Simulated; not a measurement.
According to LDA (plane waves, PAW), Y in the hcp (Mg type) structure (P6_3/mmc) relaxes to a = 3.543 Å, c = 5.505 Å. Y has 12 nearest neighbours from 3.43 Å (anticuboctahedral).

Electronic character: metallic (no gap).

Measured, for comparison: V (Å³/atom) 32.95 [static lattice; 0 K; as given in K. Lejaeghere, V. Van Speybroeck, G. Van Oost et al., Critical reviews in solid state and materials sciences (2013), arXiv:1204.2733] against 29.92. The calculation is for a static lattice.

The LDA relaxation kept the symmetry of its start. The run is not spin-polarised. Axis ratios of metals converge slowly with the k-mesh, so a and c are less sure than the volume. Scalar-relativistic: spin–orbit coupling is off unless named, which matters more the heavier the elements.

Potentials: the later of the program's two PAW sets.
